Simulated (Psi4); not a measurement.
# O2 (SMILES O=O), step by step

Aim: a geometry optimisation (UPBE0-D4/STO-3G), then the harmonic vibrations of O2. Input form: an ASE script.

The results are computed with Psi4 1.11.

**Experimental background.**

From Huber and Herzberg, Constants of Diatomic Molecules, for the gas: bond length 1.20752 Å.

How close the calculation comes is told at the end.

## Step 1: Starting point

O2 has 2 atoms, charge 0, and is taken as a triplet. As SMILES, `O=O`. The coordinates come from a GFN2-xTB (4 decimals) relaxation. The run starts from this shape.

Bond lengths: O1–O2 1.210 Å.

## Step 2: A structure relaxation at UPBE0-D4/STO-3G (density fitting) (run 1)

Input file o2.sdf:

```

     RDKit          3D

  2  1  0  0  0  0  0  0  0  0999 V2000
    0.5169   -0.1672    0.2662 O   0  0  0  0  0  0  0  0  0  0  0  0
   -0.5169    0.1672   -0.2662 O   0  0  0  0  0  0  0  0  0  0  0  0
  2  1  2  0
M  END
$$$$
```

Input file o2_ase.py:

```python
import numpy as np
from ase.calculators.psi4 import Psi4
from ase.io import read
from ase.optimize import BFGSLineSearch

a = read('o2.sdf')
calc = Psi4(atoms=a, method='pbe0-d4', basis='STO-3G', memory='1600MB', num_threads=1, charge=0, multiplicity=3, label='calc', reference='uks')
a.calc = calc

opt = BFGSLineSearch(a)
done = opt.run(fmax=0.01, steps=60)
print('converged:', done)
for s, p in zip(a.symbols, a.positions):
    print(f'{s:2s} {p[0]:12.6f} {p[1]:12.6f} {p[2]:12.6f}')
```

Command:

```
$ python o2_ase.py
```

calc.dat:

```text
gradient() will perform analytic gradient computation.

   => Loading Basis Set <=

    Name: STO-3G
    Role: ORBITAL
    Keyword: BASIS

   => PBE0-D4(BJ,EEQ)ATM: Empirical Dispersion <=

        a1 =       0.400856
        a2 =       5.029288
       alp =      16.000000
        s6 =       1.000000
        s8 =       1.200655
        s9 =       1.000000
        ga =       3.000000
        gc =       2.000000
        wf =       6.000000

         ---------------------------------------------------------
                                   SCF
                              UKS Reference
                        1 Threads,   1525 MiB Core
         ---------------------------------------------------------

  ==> Geometry <==

    Molecular point group: c1
    Full point group: D_inf_h

    Geometry (in Angstrom), charge = 0, multiplicity = 3:

       Center              X                  Y                   Z               Mass
    ------------   -----------------  -----------------  -----------------  -----------------
         O            0.542628814506    -0.175522417844     0.279450165265    15.994914619570
         O           -0.542628814506     0.175522417844    -0.279450165265    15.994914619570

  Running in c1 symmetry.

  Rotational constants: A = ************  B =      1.30649  C =      1.30649 [cm^-1]
  Rotational constants: A = ************  B =  39167.59784  C =  39167.59784 [MHz]
  Nuclear repulsion =   26.663179771308148

  Charge       = 0
  Multiplicity = 3
  Electrons    = 16
  Nalpha       = 9
  Nbeta        = 7

  ==> Algorithm <==

  SCF Algorithm Type is DF.
  DIIS enabled.
  MOM disabled.
  Fractional occupation disabled.
  Guess Type is SAD.
  Energy threshold   = 1.00e-08
  Density threshold  = 1.00e-08
  Integral threshold = 1.00e-12

  ==> Primary Basis <==

[... 56 lines left out ...]
    Weights Tolerance      =       1.00E-15
[... 56 lines left out ...]
   @DF-UKS iter SAD:  -147.35005625596565   -1.47350e+02   0.00000e+00
[... 1 line left out ...]
   @DF-UKS iter   2:  -148.16073290090219   -8.74422e-03   9.87617e-04 DIIS/ADIIS
[... 1 line left out ...]
   @DF-UKS iter   4:  -148.16079222925350   -9.34437e-07   7.79114e-06 DIIS
[... 1 line left out ...]
   @DF-UKS iter   6:  -148.16079223605098   -1.13687e-13   1.34348e-10 DIIS
[... 9 lines left out ...]
   @Spin Contamination Metric:   8.348857565E-04
[... 1 line left out ...]
   @S^2 Observed:                2.000834886E+00
[... 1 line left out ...]
   @S   Observed:                1.000000000E+00
[... 31 lines left out ...]
  @DF-UKS Final Energy:  -148.16079223605098
[... 4 lines left out ...]
    One-Electron Energy =                -257.8240908037773238
[... 1 line left out ...]
    DFT Exchange-Correlation Energy =     -12.8647075079217892
[... 1 line left out ...]
    VV10 Nonlocal Energy =                  0.0000000000000000
[... 21 lines left out ...]
 Dipole X            :         -0.0000000            0.0000000           -0.0000000
[... 1 line left out ...]
 Dipole Z            :         -0.0000000            0.0000000           -0.0000000
[... 22 lines left out ...]
  Nuclear repulsion =   26.663179771308148

  ==> Basis Set <==

  Basis Set: STO-3G
    Blend: STO-3G
    Number of shells: 6
    Number of basis functions: 10
    Number of Cartesian functions: 10
    Spherical Harmonics?: true
    Max angular momentum: 1

  ==> DFJKGrad: Density-Fitted SCF Gradients <==

    Gradient:                    1
    J tasked:                  Yes
    K tasked:                  Yes
    wK tasked:                  No
    Integrals threads:           1
    Memory [MiB]:             1144
    Schwarz Cutoff:          1E-12
    Fitting Condition:       1E-10

   => Auxiliary Basis Set <=

  Basis Set: (STO-3G AUX)
    Blend: DEF2-UNIVERSAL-JKFIT
    Number of shells: 50
    Number of basis functions: 154
    Number of Cartesian functions: 186
    Spherical Harmonics?: true
    Max angular momentum: 4

  ==> DFT Potential <==

   => LibXC <=

    Version 7.1.2

   => Composite Functional: PBE0-D4BJEEQATM <=

    PBE0-d4bjeeqatm Hyb-GGA Exchange-Correlation Functional

    Deriv               =              1
    GGA                 =           TRUE
    Meta                =          FALSE

    Exchange Hybrid     =           TRUE
    MP2 Hybrid          =          FALSE

   => Exchange Functionals <=

    0.7500   Perdew, Burke & Ernzerhof

   => Exact (HF) Exchange <=

    0.2500               HF

   => Correlation Functionals <=

    1.0000   Perdew, Burke & Ernzerhof

   => LibXC Density Thresholds  <==

    XC_HYB_GGA_XC_PBEH:  1.00E-15

   => Molecular Quadrature <=

    Radial Scheme          =       TREUTLER
    Pruning Scheme         =           NONE
    Nuclear Scheme         =       TREUTLER

    Blocking Scheme        =         OCTREE
    BS radius alpha        =              1
    Pruning alpha          =              1
    Radial Points          =             75
    Spherical Points       =            302
    Total Points           =          40264
    Total Blocks           =            380
    Max Points             =            254
    Max Functions          =             10
    Weights Tolerance      =       1.00E-15

  -Total Gradient:
     Atom            X                  Y                   Z
    ------   -----------------  -----------------  -----------------
       1       -0.000052422003     0.000016956779    -0.000026996979
       2        0.000052422003    -0.000016956779     0.000026996979

	total time  =          1 seconds =       0.02 minutes
```

The script printed:

```text
Step[ FC]     Time          Energy          fmax
BFGSLineSearch:    0[  0] 18:28:14    -4031.474810       6.5473
BFGSLineSearch:    1[  2] 18:28:20    -4031.657357       0.7437
BFGSLineSearch:    2[  3] 18:28:23    -4031.660422       0.1267
BFGSLineSearch:    3[  4] 18:28:27    -4031.660511       0.0032
converged: True
O      0.542629    -0.175522     0.279450
O     -0.542629     0.175522    -0.279450
```

Run time: 21 s. Hardware: 1 thread of Intel Xeon at 2.50GHz (Skylake/Cascade Lake), shared host; peak memory 0.27 GiB.

Steps, from the record of the run:

| step | energy from the first frame kept (eV) | largest force (eV/Å) |
| --- | --- | --- |
| 0 | 0.0000 | 6.5473 |
| 1 | 2.7053 | 12.3175 |
| 2 | -0.1825 | 0.7437 |
| 3 | -0.1856 | 0.1267 |
| 4 | -0.1857 | 0.0032 |

After the run. Bond lengths: O1–O2 1.270 Å.

## Step 3: Vibrational wavenumbers at UPBE0-D4/STO-3G (density fitting) (run 2)

Input file o2.sdf:

```

     RDKit          3D

  2  1  0  0  0  0  0  0  0  0999 V2000
    0.5426   -0.1755    0.2794 O   0  0  0  0  0  0  0  0  0  0  0  0
   -0.5426    0.1755   -0.2794 O   0  0  0  0  0  0  0  0  0  0  0  0
  2  1  2  0
M  END
$$$$
```

Input file o2_ase.py:

```python
import numpy as np
from ase.calculators.psi4 import Psi4
from ase.io import read
from ase.vibrations import Vibrations

atoms = read('o2.sdf')
calc = Psi4(atoms=atoms, method='pbe0-d4', basis='STO-3G', memory='1600MB', num_threads=1, charge=0, multiplicity=3, label='psi4-calc', reference='uks')
atoms.calc = calc

vib = Vibrations(atoms, delta=0.01)
vib.run()
vib.summary()
```

Command:

```
$ python o2_ase.py
```

psi4-calc.dat:

```text
gradient() will perform analytic gradient computation.

   => Loading Basis Set <=

    Name: STO-3G
    Role: ORBITAL
    Keyword: BASIS

   => PBE0-D4(BJ,EEQ)ATM: Empirical Dispersion <=

        a1 =       0.400856
        a2 =       5.029288
       alp =      16.000000
        s6 =       1.000000
        s8 =       1.200655
        s9 =       1.000000
        ga =       3.000000
        gc =       2.000000
        wf =       6.000000

         ---------------------------------------------------------
                                   SCF
                              UKS Reference
                        1 Threads,   1525 MiB Core
         ---------------------------------------------------------

  ==> Geometry <==

    Molecular point group: c1
    Full point group: D_inf_h

    Geometry (in Angstrom), charge = 0, multiplicity = 3:

       Center              X                  Y                   Z               Mass
    ------------   -----------------  -----------------  -----------------  -----------------
         O            0.542600000000    -0.175500000000     0.274400000000    15.994914619570
         O           -0.542600000000     0.175500000000    -0.274400000000    15.994914619570

  Running in c1 symmetry.

  Rotational constants: A = ************  B =      1.31574  C =      1.31574 [cm^-1]
  Rotational constants: A = ************  B =  39444.95929  C =  39444.95929 [MHz]
  Nuclear repulsion =   26.757419556489911

  Charge       = 0
  Multiplicity = 3
  Electrons    = 16
  Nalpha       = 9
  Nbeta        = 7

  ==> Algorithm <==

  SCF Algorithm Type is DF.
  DIIS enabled.
  MOM disabled.
  Fractional occupation disabled.
  Guess Type is SAD.
  Energy threshold   = 1.00e-08
  Density threshold  = 1.00e-08
  Integral threshold = 1.00e-12

  ==> Primary Basis <==

[... 56 lines left out ...]
    Weights Tolerance      =       1.00E-15
[... 56 lines left out ...]
   @DF-UKS iter SAD:  -147.35848867408103   -1.47358e+02   0.00000e+00
[... 1 line left out ...]
   @DF-UKS iter   2:  -148.16069996685769   -8.79940e-03   9.81500e-04 DIIS/ADIIS
[... 1 line left out ...]
   @DF-UKS iter   4:  -148.16075813975755   -9.22625e-07   7.74563e-06 DIIS
[... 1 line left out ...]
   @DF-UKS iter   6:  -148.16075814644262    2.84217e-14   2.96837e-11 DIIS
[... 9 lines left out ...]
   @Spin Contamination Metric:   8.383622494E-04
[... 1 line left out ...]
   @S^2 Observed:                2.000838362E+00
[... 1 line left out ...]
   @S   Observed:                1.000000000E+00
[... 31 lines left out ...]
  @DF-UKS Final Energy:  -148.16075814644262
[... 4 lines left out ...]
    One-Electron Energy =                -257.9941249610885734
[... 1 line left out ...]
    DFT Exchange-Correlation Energy =     -12.8663545748572705
[... 1 line left out ...]
    VV10 Nonlocal Energy =                  0.0000000000000000
[... 21 lines left out ...]
 Dipole X            :         -0.0000000            0.0000000           -0.0000000
[... 1 line left out ...]
 Dipole Z            :         -0.0000000            0.0000000           -0.0000000
[... 22 lines left out ...]
  Nuclear repulsion =   26.757419556489911

  ==> Basis Set <==

  Basis Set: STO-3G
    Blend: STO-3G
    Number of shells: 6
    Number of basis functions: 10
    Number of Cartesian functions: 10
    Spherical Harmonics?: true
    Max angular momentum: 1

  ==> DFJKGrad: Density-Fitted SCF Gradients <==

    Gradient:                    1
    J tasked:                  Yes
    K tasked:                  Yes
    wK tasked:                  No
    Integrals threads:           1
    Memory [MiB]:             1144
    Schwarz Cutoff:          1E-12
    Fitting Condition:       1E-10

   => Auxiliary Basis Set <=

  Basis Set: (STO-3G AUX)
    Blend: DEF2-UNIVERSAL-JKFIT
    Number of shells: 50
    Number of basis functions: 154
    Number of Cartesian functions: 186
    Spherical Harmonics?: true
    Max angular momentum: 4

  ==> DFT Potential <==

   => LibXC <=

    Version 7.1.2

   => Composite Functional: PBE0-D4BJEEQATM <=

    PBE0-d4bjeeqatm Hyb-GGA Exchange-Correlation Functional

    Deriv               =              1
    GGA                 =           TRUE
    Meta                =          FALSE

    Exchange Hybrid     =           TRUE
    MP2 Hybrid          =          FALSE

   => Exchange Functionals <=

    0.7500   Perdew, Burke & Ernzerhof

   => Exact (HF) Exchange <=

    0.2500               HF

   => Correlation Functionals <=

    1.0000   Perdew, Burke & Ernzerhof

   => LibXC Density Thresholds  <==

    XC_HYB_GGA_XC_PBEH:  1.00E-15

   => Molecular Quadrature <=

    Radial Scheme          =       TREUTLER
    Pruning Scheme         =           NONE
    Nuclear Scheme         =       TREUTLER

    Blocking Scheme        =         OCTREE
    BS radius alpha        =              1
    Pruning alpha          =              1
    Radial Points          =             75
    Spherical Points       =            302
    Total Points           =          40264
    Total Blocks           =            376
    Max Points             =            256
    Max Functions          =             10
    Weights Tolerance      =       1.00E-15

  -Total Gradient:
     Atom            X                  Y                   Z
    ------   -----------------  -----------------  -----------------
       1       -0.006904524801     0.002233218030    -0.003491709556
       2        0.006904524800    -0.002233218030     0.003491709556

	total time  =          1 seconds =       0.02 minutes
```

On the terminal:

```text
---------------------
  #    meV     cm^-1
---------------------
  0    3.0i     23.8i
  1    2.3i     18.6i
  2    0.0i      0.0i
  3    0.0       0.0
  4    0.0       0.0
  5  217.8    1756.3
---------------------
Zero-point energy: 0.109 eV
```

Wall time 30 s (1 thread of Intel Xeon at 2.50GHz (Skylake/Cascade Lake), shared host); peak memory 0.31 GiB.

## Step 4: Results

| quantity | value |
| --- | --- |
| run 1, UPBE0-D4/STO-3G: total energy at the end | -148.16079 Eh |
| run 1, UPBE0-D4/STO-3G: dipole moment | 0.00 D |
| run 1, UPBE0-D4/STO-3G: HOMO energy (highest over α and β) | -5.16 eV |
| run 1, UPBE0-D4/STO-3G: LUMO energy (lowest over α and β) | 1.09 eV |
| run 1, UPBE0-D4/STO-3G: bond length | 1.270 Å |
| run 1, UPBE0-D4/STO-3G: dispersion energy | -0.59 kJ/mol |
| run 1, UPBE0-D4/STO-3G: ⟨S²⟩ | 2.001 |

In words: The measured bond length is 1.208 Å (Huber and Herzberg, Constants of Diatomic Molecules); the computed value is 0.063 Å (5 %) too high.
